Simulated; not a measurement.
CdO:
```
CdO
1.0
    0.00000     2.38381     2.38381
    2.38381     0.00000     2.38381
    2.38381     2.38381     0.00000
Cd O
1 1
Cartesian
  0.00000   0.00000   0.00000
  2.38381   2.38381   2.38381
```

Relaxed with PBE. Special points in fractions of this cell's reciprocal vectors: Γ (0.000, 0.000, 0.000); X (0.500, 0.000, 0.500); U (0.625, 0.250, 0.625); K (0.375, 0.375, 0.750); L (0.500, 0.500, 0.500); W (0.500, 0.250, 0.750).

Problem. List the band energies nearest the Fermi level at these points for PBE in a plane-wave PAW code.

Solution. In eV from the Fermi level; about four levels below and three above (degenerate sets whole), none deeper than 8.9 eV; … stands for higher levels left out; points with the same levels are listed once.

```
k                          below   above
-  -----------------------------  ------
Γ        -1.25 -1.25 -1.25 -0.54       …
X        -5.80 -4.06 -2.16 -2.16  3.68 …
U        -6.04 -3.23 -2.77 -1.22  5.17 …
L  -6.18 -6.18 -3.75 -0.05 -0.05  4.36 …
W        -5.89 -2.84 -2.84 -1.83  5.71 …
```

Space group Fm-3m (rock salt). The cell was relaxed with PBE under the symmetry of its start. The measured gap is 0.84 eV (lower of two indirect gaps; 0 K or low temperature; 100 K; as given in E. Menéndez-Proupin, G. Gutiérrez, E. Palmero et al., Physical Review B (2004), arXiv:cond-mat/0405700), which this level misses. Scalar-relativistic: spin–orbit coupling is off unless named, which matters more the heavier the elements.

Potentials: the later of the program's two PAW sets.
